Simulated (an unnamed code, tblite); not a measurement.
# CrF3: which spin state is lowest

Is the quartet the ground state of CrF3? Other spin states are computed and compared level by level.

The runs use the unnamed code, Gaussian basis; as each input shows.

Plan: doublet, relaxed (GFN1-xTB, GFN2-xTB, PBE0-D4/def2-TZVP, PBE-D4/def2-TZVP, r2SCAN-D4/def2-TZVP, r2SCAN0-D4/def2-TZVP, HSE06-D4/def2-TZVP, B2PLYP/def2-TZVP, B3LYP-D4/def2-TZVP, LDA/def2-TZVP, CCSD(T)/def2-TZVPP, MP2/def2-TZVP, RPA/def2-TZVP); the quartet's energies come from earlier runs.

## 1. The relaxed structure

The geometry is that of the quartet, from an earlier relaxation (r2SCAN-D4/def2-TZVP).

4 atoms, charge 0, spin multiplicity 4.

Atoms are counted from 1 here; the program's logs count them from 0.

Bond lengths: Cr1–F2 1.725 Å, Cr1–F3 1.725 Å, Cr1–F4 1.725 Å. Angles: F2–Cr1–F3 120.0°, F2–Cr1–F4 120.0°, F3–Cr1–F4 120.0°.

Formally the metal is d3. No spin-orbit coupling is included.

## 2. Relaxing the doublet

in.yaml reads:

```yaml
crystal:
  periodic: [false, false, false]
  atoms:
    - {symbol: Cr, position_ang: [-0.000096, 0.000050, 0.009729]}
    - {symbol: F, position_ang: [1.725032, -0.026149, 0.009180]}
    - {symbol: F, position_ang: [-0.839721, 1.507007, -0.019615]}
    - {symbol: F, position_ang: [-0.885215, -1.480908, 0.000706]}
basis:
  gaussian: {orbitals: def2-TZVP}
magnetization: {spin_polarized: true, initial_magnetization: 1}
hamiltonian: {xc: r2scan, dispersion: d4}
scf: {lower_state_search: "off"}
output: {orbitals: {seedname: orbitals}}
relax: {f_tol: 0.02, max_steps: 100}
```

Launch:

```sh
$ dft run in.yaml --threads 4 --pin off --events-out ev --progress --plain --max-ram 3916MiB
```

What it wrote, shortened:

```text
Functional definition: r2SCAN
  name "r2SCAN"
  cite "Furness, Kaplan, Ning, Perdew & Sun, J. Phys. Chem. Lett. 11, 8208 (2020) doi:10.1021/acs.jpclett.0c02405"
  cite "Furness, Kaplan, Ning, Perdew & Sun, J. Phys. Chem. Lett. 11, 9248 (2020) doi:10.1021/acs.jpclett.0c03077"
  parent r2scan
[...]
897 factors; their error is unknown
[...]
mean field -36575.24226952 eV, -1344.1153618153 hartree, gradient 5.8e-6 eV, S^2 1.754352; 0 other end points of the search recorded, 0 dependent functions left out
[...]
reference -36575.24229090 eV, -1344.1153626009 hartree; 26, 25 occupied and 112, 113 virtual orbitals, 897 factors
relax step   1: F+E_penalty+E_count = -36575.25545953 eV  Δ(F+E_penalty+E_count) = +0.000e0 eV  max|allowed force component| = 1.756e-1 eV/Å  Δτ_max = 0.0000 Å  (29 SCF iters, accepted)
[...]
relax step   3: F+E_penalty+E_count = -36575.25695339 eV  Δ(F+E_penalty+E_count) = -1.494e-3 eV  max|allowed force component| = 5.906e-2 eV/Å  Δτ_max = 0.0094 Å  (34 SCF iters, accepted)
[...]
relax step   4: F+E_penalty+E_count = -36575.25711122 eV  Δ(F+E_penalty+E_count) = -1.578e-4 eV  max|allowed force component| = 3.519e-4 eV/Å  Δτ_max = 0.0018 Å  (21 SCF iters, accepted)
Total energy: -36575.25713254 eV, -1344.1159080210 hartree
Atom 0 at    -0.000013    -0.000003    -0.000060 Å, force     0.000006     0.000006     0.000210 eV/Å
Atom 1 at     1.719651    -0.026071     0.012404 Å, force     0.000352    -0.000018    -0.000068 eV/Å
Atom 2 at    -0.837161     1.502327    -0.016301 Å, force    -0.000184     0.000290    -0.000073 eV/Å
Atom 3 at    -0.882478    -1.476253     0.003956 Å, force    -0.000174    -0.000278    -0.000069 eV/Å
Dipole moment:    -0.000025    -0.000003    -0.000078 e Å
Checks for a lower state left out: stability, starts, cluster_reference, orbital_swaps, neighbouring_geometries, increment
```

It took 11 s on 4 threads of Arm Neoverse V1, shared host.

Step by step: (the energy doesn't fall at every step)

```tsv
step	energy from step 1 (eV)	largest force component (eV/Å)
1	0.0000	0.1756
2	0.0969	0.8760
3	-0.0015	0.0591
4	-0.0017	0.0004
```

Close pairs (by a distance rule), those that changed most:

```tsv
bond	before (Å)	after (Å)	change (Å)
Cr1–F4	1.725	1.720	-0.005
Cr1–F3	1.725	1.720	-0.005
Cr1–F2	1.725	1.720	-0.005
```

## 3. Doublet, first pass, PBE0-D4/def2-SVP

start.molden holds the orbitals of an earlier run on this state, given as this run's starting guess.

in.yaml reads:

```yaml
crystal:
  periodic: [false, false, false]
  atoms:
    - {symbol: Cr, position_ang: [-0.000013, -0.000003, -0.000060]}
    - {symbol: F, position_ang: [1.719651, -0.026071, 0.012404]}
    - {symbol: F, position_ang: [-0.837161, 1.502327, -0.016301]}
    - {symbol: F, position_ang: [-0.882478, -1.476253, 0.003956]}
basis:
  gaussian: {orbitals: def2-SVP, initial_orbitals: start.molden}
magnetization: {spin_polarized: true, initial_magnetization: 1}
hamiltonian: {xc: pbe0, dispersion: d4}
output: {orbitals: {seedname: orbitals}}
```

Same command.

What it wrote, shortened:

```text
Functional definition: PBE0
  name "PBE0"
  cite "Adamo & Barone, J. Chem. Phys. 110, 6158 (1999) doi:10.1063/1.478522"
  cite "Perdew, Burke & Ernzerhof, Phys. Rev. Lett. 77, 3865 (1996) doi:10.1103/PhysRevLett.77.3865"
  parent pbe
[...]
733 factors; integrals over basis functions are off by at most 7.4e-4 eV
[...]
mean field -36550.52679044 eV, -1343.2070847116 hartree, gradient 9.9e-6 eV, S^2 1.754853; 9 other end points of the search recorded, 0 dependent functions left out
reference -36550.52686022 eV, -1343.2070872762 hartree; 26, 25 occupied and 47, 48 virtual orbitals, 733 factors
Total energy: -36550.57591253 eV, -1343.2088899152 hartree
```

Run time: 8 s. Hardware: 4 threads of Arm Neoverse V1, shared host.

HOMO -8.48 eV, LUMO -3.41 eV (over both spins); ⟨S²⟩ 1.755 (pure: 0.75). Doubts: spin contamination.

## 4. Doublet, GFN1-xTB

Tight binding, by tblite at 300 K electronic temperature and without a spin-polarisation term:

```python
tblite.interface.Calculator('GFN1-xTB', numbers, positions, charge=0, uhf=1).singlepoint()
```

Energy -470.0279 eV.

## 5. Doublet, GFN2-xTB

Tight binding, by tblite at 300 K electronic temperature and without a spin-polarisation term:

```python
tblite.interface.Calculator('GFN2-xTB', numbers, positions, charge=0, uhf=1).singlepoint()
```

Energy -445.5253 eV.

## 6. Doublet, PBE0-D4/def2-TZVP

Edit in.yaml of step 3 so:

```diff
@@ -8,5 +8,6 @@
 basis:
-  gaussian: {orbitals: def2-SVP, initial_orbitals: start.molden}
+  gaussian: {orbitals: def2-TZVP, initial_orbitals: start.molden}
 magnetization: {spin_polarized: true, initial_magnetization: 1}
 hamiltonian: {xc: pbe0, dispersion: d4}
+scf: {omitted_lower_state_checks: [starts]}
 output: {orbitals: {seedname: orbitals}}
```

The command is unchanged.

What it wrote:

```text
Functional definition: PBE0
  name "PBE0"
  cite "Adamo & Barone, J. Chem. Phys. 110, 6158 (1999) doi:10.1063/1.478522"
  cite "Perdew, Burke & Ernzerhof, Phys. Rev. Lett. 77, 3865 (1996) doi:10.1103/PhysRevLett.77.3865"
  parent pbe
  parameter a = 0.25
  parameter kappa = 0.804
  parameter beta = 0.06672455060314922
  exchange = (1 - a)*pbe_x(kappa = kappa, mu = beta*pi^2/3) + a*exact_x
  correlation = pbe_c(beta = beta)
these checks for a lower state are left out or cut short: starts
957 factors; their error is unknown
mean field evaluation 1: about -36560.0238 eV, gradient 1.5e2 eV
mean field evaluation 2: about -36564.6305 eV, gradient 5.3e0 eV
mean field evaluation 4: about -36564.9872 eV, gradient 2.2e-1 eV
mean field evaluation 8: about -36564.9874 eV, gradient 2.4e-5 eV
mean field -36564.98744874 eV, -1343.7385041026 hartree, gradient 7.1e-6 eV, S^2 1.754564; 0 other end points of the search recorded, 0 dependent functions left out
reference -36564.98748934 eV, -1343.7385055946 hartree; 26, 25 occupied and 112, 113 virtual orbitals, 957 factors
Total energy: -36565.03654165 eV, -1343.7403082336 hartree
Checks for a lower state left out: starts
```

It took 6 s on 4 threads of Arm Neoverse V1, shared host.

From the report: HOMO -8.52 eV, LUMO -3.50 eV (over both spins); ⟨S²⟩ 1.755 (pure: 0.75). Doubts: spin contamination.

## 7. Doublet, PBE-D4/def2-TZVP

Edit in.yaml of step 6 so:

```diff
@@ -10,3 +10,3 @@
 magnetization: {spin_polarized: true, initial_magnetization: 1}
-hamiltonian: {xc: pbe0, dispersion: d4}
+hamiltonian: {xc: pbe, dispersion: d4}
 scf: {omitted_lower_state_checks: [starts]}
```

Launched as before.

What it wrote:

```text
Functional definition: PBE
  name "PBE"
  cite "Perdew, Burke & Ernzerhof, Phys. Rev. Lett. 77, 3865 (1996) doi:10.1103/PhysRevLett.77.3865"
  parent pbe
  parameter kappa = 0.804
  parameter beta = 0.06672455060314922
  exchange = pbe_x(kappa = kappa, mu = beta*pi^2/3)
  correlation = pbe_c(beta = beta)
these checks for a lower state are left out or cut short: starts
897 factors; their error is unknown
mean field evaluation 1: about -36565.0735 eV, gradient 8.5e0 eV
mean field evaluation 2: about -36565.3565 eV, gradient 4.6e-1 eV
mean field evaluation 4: about -36565.3487 eV, gradient 1.1e-1 eV
mean field evaluation 8: about -36565.3487 eV, gradient 1.8e-5 eV
mean field -36565.34870323 eV, -1343.7517799603 hartree, gradient 4.2e-6 eV, S^2 1.752883; 0 other end points of the search recorded, 0 dependent functions left out
reference -36565.34876004 eV, -1343.7517820479 hartree; 26, 25 occupied and 112, 113 virtual orbitals, 897 factors
Total energy: -36565.40759991 eV, -1343.7539443731 hartree
Checks for a lower state left out: starts
```

Wall time 3.8 s (4 threads of Arm Neoverse V1, shared host).

From the report: HOMO -6.08 eV, LUMO -4.93 eV (over both spins); ⟨S²⟩ 1.753 (pure: 0.75). Doubts: spin contamination.

## 8. Doublet, r2SCAN-D4/def2-TZVP

Edit in.yaml of step 7 so:

```diff
@@ -10,3 +10,3 @@
 magnetization: {spin_polarized: true, initial_magnetization: 1}
-hamiltonian: {xc: pbe, dispersion: d4}
+hamiltonian: {xc: r2scan, dispersion: d4}
 scf: {omitted_lower_state_checks: [starts]}
```

Same command.

What it wrote:

```text
Functional definition: r2SCAN
  name "r2SCAN"
  cite "Furness, Kaplan, Ning, Perdew & Sun, J. Phys. Chem. Lett. 11, 8208 (2020) doi:10.1021/acs.jpclett.0c02405"
  cite "Furness, Kaplan, Ning, Perdew & Sun, J. Phys. Chem. Lett. 11, 9248 (2020) doi:10.1021/acs.jpclett.0c03077"
  parent r2scan
  parameter k0 = 0.174
  parameter k1 = 0.065
  parameter a1 = 4.9479
  exchange = r2scan_x(k0 = k0, k1 = k1, a1 = a1)
  correlation = r2scan_c
these checks for a lower state are left out or cut short: starts
897 factors; their error is unknown
mean field evaluation 1: about -36575.1600 eV, gradient 4.5e0 eV
mean field evaluation 2: about -36575.2551 eV, gradient 1.7e-1 eV
mean field evaluation 4: about -36575.2439 eV, gradient 1.0e-3 eV
mean field evaluation 8: about -36575.2439 eV, gradient 2.3e-5 eV
mean field -36575.24390640 eV, -1344.1154219695 hartree, gradient 3.1e-6 eV, S^2 1.754324; 0 other end points of the search recorded, 0 dependent functions left out
reference -36575.24392771 eV, -1344.1154227527 hartree; 26, 25 occupied and 112, 113 virtual orbitals, 897 factors
Total energy: -36575.25713254 eV, -1344.1159080210 hartree
Checks for a lower state left out: starts
```

Wall time 9.5 s (4 threads of Arm Neoverse V1, shared host).

HOMO -6.74 eV, LUMO -4.38 eV (over both spins); ⟨S²⟩ 1.754 (pure: 0.75). Doubts: spin contamination.

## 9. Doublet, r2SCAN0-D4/def2-TZVP

Edit in.yaml of step 8 so:

```diff
@@ -10,3 +10,3 @@
 magnetization: {spin_polarized: true, initial_magnetization: 1}
-hamiltonian: {xc: r2scan, dispersion: d4}
+hamiltonian: {xc: {name: r2SCAN0}, dispersion: d4}
 scf: {omitted_lower_state_checks: [starts]}
```

Same command.

What it wrote, shortened:

```text
Functional definition: r2SCAN0
  name "r2SCAN0"
  cite "Bursch, Neugebauer, Ehlert & Grimme, J. Chem. Phys. 156, 134105 (2022) doi:10.1063/5.0086040"
  cite "Furness, Kaplan, Ning, Perdew & Sun, J. Phys. Chem. Lett. 11, 8208 (2020) doi:10.1021/acs.jpclett.0c02405"
  cite "Furness, Kaplan, Ning, Perdew & Sun, J. Phys. Chem. Lett. 11, 9248 (2020) doi:10.1021/acs.jpclett.0c03077"
  parent r2scan
[...]
957 factors; their error is unknown
[...]
mean field -36572.68317488 eV, -1344.0213168219 hartree, gradient 1.1e-5 eV, S^2 1.755527; 0 other end points of the search recorded, 0 dependent functions left out
reference -36572.68319045 eV, -1344.0213173940 hartree; 26, 25 occupied and 112, 113 virtual orbitals, 957 factors
Total energy: -36572.69891776 eV, -1344.0218953621 hartree
Checks for a lower state left out: starts
```

It took 12 s on 4 threads of Arm Neoverse V1, shared host; peak memory 0.56 GiB.

HOMO -9.05 eV, LUMO -3.22 eV (over both spins); ⟨S²⟩ 1.756 (pure: 0.75). Doubts: spin contamination.

## 10. Doublet, HSE06-D4/def2-TZVP

Edit in.yaml of step 9 so:

```diff
@@ -10,3 +10,3 @@
 magnetization: {spin_polarized: true, initial_magnetization: 1}
-hamiltonian: {xc: {name: r2SCAN0}, dispersion: d4}
+hamiltonian: {xc: hse06, dispersion: d4}
 scf: {omitted_lower_state_checks: [starts]}
```

Launched as before.

What it wrote, shortened:

```text
Functional definition: HSE06
  name "HSE06"
  cite "Heyd, Scuseria & Ernzerhof, J. Chem. Phys. 118, 8207 (2003) doi:10.1063/1.1564060"
  cite "Krukau, Vydrov, Izmaylov & Scuseria, J. Chem. Phys. 125, 224106 (2006) doi:10.1063/1.2404663"
  cite "Heyd & Scuseria, J. Chem. Phys. 120, 7274 (2004) doi:10.1063/1.1668634"
  cite "Ernzerhof & Perdew, J. Chem. Phys. 109, 3313 (1998) doi:10.1063/1.476928"
  cite "Perdew, Burke & Ernzerhof, Phys. Rev. Lett. 77, 3865 (1996) doi:10.1103/PhysRevLett.77.3865"
  parent pbe
[...]
  # The whole range is PBE's own exchange, as in plane waves. The composition of these papers is wPBEh.
[...]
957 factors; their error is unknown
64 factors; integrals over basis functions are off by at most 5.9e-6 eV
[...]
mean field -36564.46076507 eV, -1343.7191488346 hartree, gradient 7.8e-6 eV, S^2 1.754601; 0 other end points of the search recorded, 0 dependent functions left out
reference -36564.46081908 eV, -1343.7191508195 hartree; 26, 25 occupied and 112, 113 virtual orbitals, 957 factors
Total energy: -36564.50651961 eV, -1343.7208302830 hartree
Checks for a lower state left out: starts
```

It took 6 s on 4 threads of Arm Neoverse V1, shared host.

Report: HOMO -8.09 eV, LUMO -3.89 eV (over both spins); ⟨S²⟩ 1.755 (pure: 0.75). Doubts: spin contamination.

(Part 1 of 2 ends here.)
